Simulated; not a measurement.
# BSiN (singlet): correlated methods under varied settings

Aim: run BSiN (singlet) at one geometry under a spread of methods and options, and see what each costs and gives.

Program: an electronic-structure code, Gaussian basis. Level of theory: the settings change from run to run. These are calculated values, not measurements.

31 further runs of the same task are left out: 6 for a known fault of the program, 11 that didn't finish, 14 set aside as unsound or not needed. Runs told in other sessions of the task aren't counted.

## 1. The system

The geometry is a PBE0/def2-TZVP stationary point (not a proven minimum) of the parent state, kept for this charge and spin.

3 atoms, charge 0, spin multiplicity 1.

Atoms are counted from 1 here; the program's logs count them from 0.

Bond lengths: B1–N2 1.274 Å, N2–Si3 1.674 Å. Angles: B1–N2–Si3 180.0°.

## 2. BCCD on RHF/def2-SVP

in.yaml reads:

```yaml
crystal:
  periodic: [false, false, false]
  atoms:
    - {symbol: B, position_ang: [0.000000, 0.000000, -1.407767]}
    - {symbol: N, position_ang: [0.000000, 0.000000, -0.133267]}
    - {symbol: Si, position_ang: [0.000000, 0.000000, 1.541033]}
basis:
  gaussian: {orbitals: def2-SVP}
magnetization: {spin_polarized: false}
correlation: {method: bccd, electrons: outside_noble_gas, diis_vectors: 2}
output: {forces: true}
```

On the command line:

```
$ dft run in.yaml --threads 1 --pin off --events-out ev --progress --plain --max-ram 2393MiB
```

The log of the run (excerpt; [...] marks lines left out):

```text
Functional definition: HF
  name "HF"
  cite "Fock, Z. Phys. 61, 126 (1930) doi:10.1007/BF01340294"
  parent pbe
[...]
452 factors; integrals over basis functions are off by at most 1.2e-3 eV
[...]
mean field -10009.15054627 eV, -367.8294981294 hartree, gradient 1.5e-6 eV, S^2 0.000000; 0 other end points of the search recorded, 0 dependent functions left out
7 core orbitals not correlated: weight in the atoms' cores, before any rotation towards them, 1.000 or more for the frozen orbitals, at most 0.000 for the correlated occupied ones
reference -10009.15054627 eV, -367.8294981294 hartree; 6, 6 occupied and 33, 33 virtual orbitals, 452 factors
second order -7.90067437 eV of doubles, -0.00000000 eV of singles
cycle   1  -8.04218109 eV  change   -1.4e-1 eV  update   1.2e-1
[...]
cycle  14  -8.51109411 eV  change    1.1e-5 eV  update   4.3e-6
[...]
Total energy: -10017.66164037 eV, -368.1422750688 hartree
Atom 0 at     0.000000     0.000000    -1.407767 Å, force     0.000000     0.000000    -6.139744 eV/Å
Atom 1 at     0.000000     0.000000    -0.133267 Å, force     0.000000    -0.000000     9.691427 eV/Å
Atom 2 at     0.000000     0.000000     1.541033 Å, force    -0.000000     0.000000    -3.551682 eV/Å
Dipole moment:    -0.000000    -0.000000     1.399681 e Å
```

Wall time 1.7 s (1 thread of Intel Xeon Platinum 8259CL at 2.50GHz, shared host).

From the report: correlation -8.5111 eV; largest double amplitude 0.08.

## 3. BCCD on RHF/cc-pVDZ

Changes to in.yaml since step 2:

```diff
@@ -7,5 +7,4 @@
 basis:
-  gaussian: {orbitals: def2-SVP}
+  gaussian: {orbitals: cc-pVDZ}
 magnetization: {spin_polarized: false}
-correlation: {method: bccd, electrons: outside_noble_gas, diis_vectors: 2}
-output: {forces: true}
+correlation: {method: bccd, electrons: valence}
```

Launched as before.

The log of the run (excerpt; [...] marks lines left out):

```text
Functional definition: HF
  name "HF"
  cite "Fock, Z. Phys. 61, 126 (1930) doi:10.1007/BF01340294"
  parent pbe
[...]
454 factors; integrals over basis functions are off by at most 1.2e-3 eV
[...]
mean field -10013.48670057 eV, -367.9888488609 hartree, gradient 1.3e-6 eV, S^2 0.000000; 0 other end points of the search recorded, 0 dependent functions left out
7 core orbitals not correlated: weight in the atoms' cores, before any rotation towards them, 1.000 or more for the frozen orbitals, at most 0.000 for the correlated occupied ones
reference -10013.48670057 eV, -367.9888488609 hartree; 6, 6 occupied and 33, 33 virtual orbitals, 454 factors
second order -7.98017822 eV of doubles, -0.00000000 eV of singles
cycle   1  -8.11827548 eV  change   -1.4e-1 eV  update   1.2e-1
[...]
cycle  11  -8.60070997 eV  change    8.0e-6 eV  update   1.0e-5
Total energy: -10022.08741054 eV, -368.3049191224 hartree
```

Wall time 0.93 s (1 thread of Intel Xeon Platinum 8259CL at 2.50GHz, shared host).

From the report: correlation -8.6007 eV; largest double amplitude 0.08.

## 4. MRCISD+Q(8,4)/STO-3G

Changes to in.yaml since step 3:

```diff
@@ -7,4 +7,3 @@
 basis:
-  gaussian: {orbitals: cc-pVDZ}
-magnetization: {spin_polarized: false}
-correlation: {method: bccd, electrons: valence}
+  gaussian: {orbitals: STO-3G}
+correlation: {method: fic_mrcisd_q, electrons: outside_noble_gas, active_space: {window: {electrons: 8, orbitals: 4}}}
```

Same command.

The log of the run (excerpt; [...] marks lines left out):

```text
Functional definition: HF
  name "HF"
  cite "Fock, Z. Phys. 61, 126 (1930) doi:10.1007/BF01340294"
  parent pbe
[...]
225 factors; integrals over basis functions are off by at most 5.2e-5 eV
[...]
mean field -9893.28948974 eV, -363.5716828354 hartree, gradient 9.5e-7 eV, S^2 0.000000; 0 other end points of the search recorded, 0 dependent functions left out; unrestricted orbitals would lower it
reference -9893.28948974 eV, -363.5716828354 hartree; 13, 13 occupied and 6, 6 virtual orbitals, 225 factors
state -9893.28948974 eV, -363.5716828354 hartree
contracted CI cycle   1: correlation 0.00000000 eV, 0.0000000000 hartree, residual 1.39e1 eV
contracted CI cycle   2: correlation -3.63108794 eV, -0.1334400206 hartree, residual 3.55e0 eV
contracted CI cycle   3: correlation -4.01535238 eV, -0.1475614783 hartree, residual 1.61e0 eV
contracted CI cycle   4: correlation -4.09588418 eV, -0.1505209674 hartree, residual 6.02e-1 eV
contracted CI cycle   5: correlation -4.10787301 eV, -0.1509615486 hartree, residual 2.14e-1 eV
contracted CI cycle   6: correlation -4.10909223 eV, -0.1510063542 hartree, residual 7.74e-2 eV
contracted CI cycle   7: correlation -4.10927504 eV, -0.1510130725 hartree, residual 2.71e-2 eV
contracted CI cycle   8: correlation -4.10930038 eV, -0.1510140036 hartree, residual 8.40e-3 eV
contracted CI cycle   9: correlation -4.10930246 eV, -0.1510140800 hartree, residual 3.01e-3 eV
contracted CI cycle  10: correlation -4.10930272 eV, -0.1510140895 hartree, residual 1.25e-3 eV
contracted CI cycle  11: correlation -4.10930277 eV, -0.1510140913 hartree, residual 5.48e-4 eV
contracted CI cycle  12: correlation -4.10930278 eV, -0.1510140916 hartree, residual 1.96e-4 eV
state -9893.28948974 eV, -363.5716828354 hartree; corrected -9897.91251234 eV, -363.7415757825 hartree
WARN: 4 active orbitals are nearly empty or full. The corrections depend on them more than the energy does, and are more stable in an active space without them
Total energy: -9897.91251234 eV, -363.7415757825 hartree
```

It took 1.2 s on 1 thread of Intel Xeon Platinum 8259CL at 2.50GHz, shared host.

From the report: 1 determinant; active occupations 2.00, 2.00, 2.00, 2.00. The report marks this result as in doubt.

## 5. NEVPT2(6,5)/def2-SVP

in.yaml reads:

```yaml
crystal:
  periodic: [false, false, false]
  atoms:
    - {symbol: B, position_ang: [0.000000, 0.000000, -1.407767]}
    - {symbol: N, position_ang: [0.000000, 0.000000, -0.133267]}
    - {symbol: Si, position_ang: [0.000000, 0.000000, 1.541033]}
basis:
  gaussian: {orbitals: def2-SVP}
correlation: {method: sc_nevpt2, electrons: outside_noble_gas, active_space: {window: {electrons: 6, orbitals: 5}}}
accuracy: high
output: {forces: true}
```

Launched as before.

The log of the run (excerpt; [...] marks lines left out):

```text
Functional definition: HF
  name "HF"
  cite "Fock, Z. Phys. 61, 126 (1930) doi:10.1007/BF01340294"
  parent pbe
[...]
866 factors; integrals over basis functions are off by at most 3.5e-9 eV
[...]
mean field -10009.15059628 eV, -367.8294999674 hartree, gradient 8.1e-9 eV, S^2 0.000000; 0 other end points of the search recorded, 0 dependent functions left out
reference -10009.15059628 eV, -367.8294999674 hartree; 13, 13 occupied and 33, 33 virtual orbitals, 866 factors
state -10010.57068099 eV, -367.8816871177 hartree
state -10010.57068099 eV, -367.8816871177 hartree; corrected -10016.79522392 eV, -368.1104348513 hartree
[...]
Total energy: -10016.79522392 eV, -368.1104348513 hartree
Atom 0 at     0.000000     0.000000    -1.407767 Å, force    -0.000000     0.000000    -6.305226 eV/Å
Atom 1 at     0.000000     0.000000    -0.133267 Å, force     0.000000    -0.000000     8.967464 eV/Å
Atom 2 at     0.000000     0.000000     1.541033 Å, force     0.000000    -0.000000    -2.662238 eV/Å
Dipole moment:     0.000000     0.000000     1.218726 e Å
```

It took 5.5 s on 1 thread of Intel Xeon Platinum 8259CL at 2.50GHz, shared host.

From the report: 28 determinants; active occupations 2.00, 1.96, 1.96, 0.05, 0.05.

## 6. BCCD on RHF/6-31++G**

in.yaml reads:

```yaml
crystal:
  periodic: [false, false, false]
  atoms:
    - {symbol: B, position_ang: [0.000000, 0.000000, -1.407767]}
    - {symbol: N, position_ang: [0.000000, 0.000000, -0.133267]}
    - {symbol: Si, position_ang: [0.000000, 0.000000, 1.541033]}
basis:
  gaussian: {orbitals: "6-31++G**"}
magnetization: {spin_polarized: false}
hamiltonian: {pseudopotentials: {relativity: none}}
correlation: {method: bccd, electrons: valence}
output: {forces: true}
```

Same command.

The log of the run (excerpt; [...] marks lines left out):

```text
Functional definition: HF
  name "HF"
  cite "Fock, Z. Phys. 61, 126 (1930) doi:10.1007/BF01340294"
  parent pbe
[...]
530 factors; integrals over basis functions are off by at most 1.0e-3 eV
[...]
mean field -10013.22489244 eV, -367.9792275897 hartree, gradient 2.0e-6 eV, S^2 0.000000; 0 other end points of the search recorded, 0 dependent functions left out
7 core orbitals not correlated: weight in the atoms' cores, before any rotation towards them, 1.000 or more for the frozen orbitals, at most 0.000 for the correlated occupied ones
reference -10013.22489244 eV, -367.9792275897 hartree; 6, 6 occupied and 48, 48 virtual orbitals, 530 factors
second order -8.05077143 eV of doubles, -0.00000000 eV of singles
cycle   1  -8.17425392 eV  change   -1.2e-1 eV  update   1.2e-1
[...]
cycle  13  -8.63487284 eV  change    7.5e-7 eV  update   1.5e-6
[...]
Total energy: -10021.85976528 eV, -368.2965533135 hartree
Atom 0 at     0.000000     0.000000    -1.407767 Å, force     0.000000     0.000000    -5.915105 eV/Å
Atom 1 at     0.000000     0.000000    -0.133267 Å, force     0.000000     0.000000     9.443532 eV/Å
Atom 2 at     0.000000     0.000000     1.541033 Å, force     0.000000    -0.000000    -3.528428 eV/Å
Dipole moment:    -0.000000     0.000000     1.441109 e Å
```

Wall time 3.9 s (1 thread of Intel Xeon Platinum 8259CL at 2.50GHz, shared host).

From the report: correlation -8.6349 eV; largest double amplitude 0.08.

## 7. CISD/x2c-TZVPPall

in.yaml reads:

```yaml
crystal:
  periodic: [false, false, false]
  atoms:
    - {symbol: B, position_ang: [0.000000, 0.000000, -1.407767]}
    - {symbol: N, position_ang: [0.000000, 0.000000, -0.133267]}
    - {symbol: Si, position_ang: [0.000000, 0.000000, 1.541033]}
basis:
  gaussian: {orbitals: x2c-TZVPPall}
correlation: {active_space: {ras: {orbitals: [6, 0, 91], electrons: 12, max_holes: 2, max_particles: 2}, fixed_orbitals: true}}
accuracy: high
```

The command is unchanged.

The log of the run:

```text
Functional definition: HF
  name "HF"
  cite "Fock, Z. Phys. 61, 126 (1930) doi:10.1007/BF01340294"
  parent pbe
  exchange = exact_x
  correlation = 0
1481 factors; integrals over basis functions are off by at most 3.7e-9 eV
mean field evaluation 1: about -10026.5821 eV, gradient 4.7e1 eV
mean field evaluation 2: about -10026.5854 eV, gradient 4.7e1 eV
mean field evaluation 4: about -10031.8345 eV, gradient 4.0e0 eV
mean field evaluation 8: about -10031.8995 eV, gradient 1.7e-1 eV
mean field evaluation 16: about -10031.8997 eV, gradient 2.8e-8 eV
mean field -10031.89969248 eV, -368.6655138329 hartree, gradient 2.8e-8 eV, S^2 0.000000; 0 other end points of the search recorded, 0 dependent functions left out
reference -10031.89969248 eV, -368.6655138329 hartree; 13, 13 occupied and 91, 91 virtual orbitals, 1481 factors
state -10040.94353458 eV, -368.9978688999 hartree
Total energy: -10040.94353458 eV, -368.9978688999 hartree
Relativity: scalar
```

It took 17 s on 1 thread of Intel Xeon Platinum 8259CL at 2.50GHz, shared host; peak memory 0.49 GiB.

From the report: 113,083 determinants.

## 8. The runs in one table

 † marks a result that the program doubts.

```
                 level         correlated  functions  energy (eV)    time
  BCCD on RHF/def2-SVP  outside noble gas         46  -10017.6616   1.7 s
   BCCD on RHF/cc-pVDZ            valence         46  -10022.0874  0.93 s
MRCISD+Q(8,4)/STO-3G †  outside noble gas         19   -9897.9125   1.2 s
  NEVPT2(6,5)/def2-SVP  outside noble gas         46  -10016.7952   5.5 s
 BCCD on RHF/6-31++G**            valence         61  -10021.8598   3.9 s
     CISD/x2c-TZVPPall  outside noble gas        104  -10040.9435    17 s
```

## 9. Outcome

| quantity | value |
| --- | --- |
| runs | 6 |
| quickest | BCCD on RHF/cc-pVDZ, 0.93 s |
| slowest | CISD/x2c-TZVPPall, 17 s |

What this shows: Total energies in different bases, with other cores or another treatment of relativity can't be set against each other. CISD/x2c-TZVPPall took 18 times as long as BCCD on RHF/cc-pVDZ; the jobs differ in more than the method.
